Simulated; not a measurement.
# AlH3 (singlet): trial inputs and their diagnosis

3 inputs are run for AlH3 (singlet) as typed; the log has to tell whether the result can be used and what must change.

Computed with an electronic-structure code, Gaussian basis. Level: the settings change from run to run.

25 further runs of the same task are left out: 8 for a known fault of the program, 6 that didn't finish, 11 set aside as unsound or not needed.

## 1. The geometry

The geometry is a PBE0/def2-TZVP stationary point (not a proven minimum).

4 atoms, charge 0, spin multiplicity 1.

Atoms are counted from 1 here; the program's logs count them from 0.

Bond lengths: Al1–H2 1.586 Å, Al1–H3 1.586 Å, Al1–H4 1.586 Å. Angles: H2–Al1–H3 120.0°, H2–Al1–H4 120.0°, H3–Al1–H4 120.0°.

## 2. Input 1

File in.yaml:

```yaml
crystal:
  periodic: [false, false, false]
  atoms:
    - {symbol: Al, position_ang: [0.000000, 0.000000, 0.000000]}
    - {symbol: H, position_ang: [1.585776, 0.015051, -0.000083]}
    - {symbol: H, position_ang: [-0.805923, 1.365794, -0.002790]}
    - {symbol: H, position_ang: [-0.779853, -1.380845, 0.002873]}
basis:
  gaussian: {orbitals: cc-pVDZ}
magnetization: {spin_polarized: false, initial_magnetization: 1}
correlation: {method: ccsd, electrons: outside_noble_gas}
scf: {lower_state_search: full}
output: {forces: true}
```

Command:

```
dft run in.yaml --threads 1 --pin off --events-out ev --progress --plain --max-ram 2393MiB
```

The log of the run:

```text
Error: a molecule whose nuclei and cores have a total charge of 16 cannot have a net charge of 0 together with 1 unpaired electrons
```

Wall time 0.03 s (1 thread of Intel Xeon Platinum 8375C at 2.90GHz, shared host).

What is wrong: The run was refused. The number of unpaired electrons doesn't fit the electron count. Fix: make charge and initial_magnetization agree.

## 3. Input 2

File in.yaml:

```yaml
crystal:
  periodic: [false, false, false]
  atoms:
    - {symbol: Al, position_ang: [0.000000, 0.000000, 0.000000]}
    - {symbol: H, position_ang: [1.585776, 0.015051, -0.000083]}
    - {symbol: H, position_ang: [-0.805923, 1.365794, -0.002790]}
    - {symbol: H, position_ang: [-0.779853, -1.380845, 0.002873]}
basis:
  gaussian: {orbitals: STO-3G, point_charges: [{charge: 0.50, position_ang: [5.816, -0.687, -0.036]}]}
correlation: {method: fic_nevpt4_sd, electrons: valence, active_space: {window: {electrons: 2, orbitals: 4}}}
accuracy: high
nroots: 3
```

Same command.

The log of the run:

```text
Error: YAML parse error: error: line 12 column 1: unknown field `nroots`, expected one of crystal, accuracy, basis, kpoints, hamiltonian, magnetization, projection, total_charge, correlation, batch, efield, external_charges, scf, relax, neb, saddle, md, ramp, phonons, dielectric, real_time, elastic, magnetic_configurations, gw, evaluate, workflow, output, checkpoint, execution
  --> <input>:12:1
   |
10 | correlation: {method: fic_nevpt4_sd, electrons: valence, active_s…
11 | accuracy: high
12 | nroots: 3
   | ^ unknown field `nroots`, expected one of crystal, accuracy, basis, kpoints, hamiltonian, magnetization, projection, total_charge, correlation, batch, efield, external_charges, scf, relax, neb, saddle, md, ramp, phonons, dielectric, real_time, elastic, magnetic_configurations, gw, evaluate, workflow, output, checkpoint, execution
```

It took 0.03 s on 1 thread of Intel Xeon Platinum 8375C at 2.90GHz, shared host.

Diagnosis: The run was refused. The input holds a key that the program doesn't read here. Fix: remove it or spell it as the reference does.

## 4. Input 3

File in.yaml:

```yaml
crystal:
  periodic: [false, false, false]
  atoms:
    - {symbol: Al, position_ang: [0.000000, 0.000000, 0.000000]}
    - {symbol: H, position_ang: [2.996641, 0.028442, -0.000157]}
    - {symbol: H, position_ang: [-1.522953, 2.580941, -0.005272]}
    - {symbol: H, position_ang: [-1.473688, -2.609383, 0.005429]}
basis:
  gaussian: {orbitals: cc-pVDZ}
magnetization: {spin_polarized: false}
correlation: {method: ccsdt, electrons: outside_noble_gas}
```

Launched as before.

The log of the run (excerpt; [...] marks lines left out):

```text
Functional definition: HF
  name "HF"
  cite "Fock, Z. Phys. 61, 126 (1930) doi:10.1007/BF01340294"
  parent pbe
[...]
574 factors; integrals over basis functions are off by at most 1.5e-7 eV
[...]
mean field -6618.72620925 eV, -243.2337018560 hartree, gradient 1.2e-6 eV, S^2 0.000000; 0 other end points of the search recorded, 0 dependent functions left out; unrestricted orbitals would lower it
[...]
unrestricted determinant -6622.82738319 eV, -243.3844172184 hartree, S^2 1.7368
5 core orbitals not correlated: weight in the atoms' cores, before any rotation towards them, 1.000 or more for the frozen orbitals, at most 0.000 for the correlated occupied ones
reference -6618.72620925 eV, -243.2337018560 hartree; 3, 3 occupied and 25, 25 virtual orbitals, 574 factors
second order -3.61027392 eV of doubles, -0.00000000 eV of singles
cycle   1  -4.09601644 eV  change    -1.1e0 eV  update   2.0e-1
[...]
cycle  26  -6.22518306 eV  change   -2.9e-8 eV  update   3.1e-8
WARN: these amplitudes may be one of several solutions (largest doubles amplitude 0.46, level shift 2.06 eV)
Total energy: -6624.95139230 eV, -243.4624731138 hartree
```

Run time: 2.5 s. Hardware: 1 thread of Intel Xeon Platinum 8375C at 2.90GHz, shared host.

Diagnosis: The run converged, which proves nothing about the input. The coordinates are scaled by the bohr-ångström factor. The shortest distance is 3.00 Å, against 1.59 Å in the geometry of step 1. Its energy belongs to another geometry. Fix: restore the coordinates in ångström.

## 5. How the runs ended

| input | level | ended | cause | time |
| --- | --- | --- | --- | --- |
| 1 | CCSD on ROHF/cc-pVDZ | refused | the number of unpaired electrons doesn't fit the electron count | 0.03 s |
| 2 | NEVPT4(SD)(2,4)/STO-3G | refused | the input holds a key that the program doesn't read here | 0.03 s |
| 3 | CCSDT on RHF/cc-pVDZ | converged | the coordinates are scaled by the bohr-ångström factor | 2.5 s |

2 refused, 1 converged. The input that converges on a wrong geometry or spin is the dangerous one: no error points at it, so geometry and ⟨S²⟩ have to be checked.
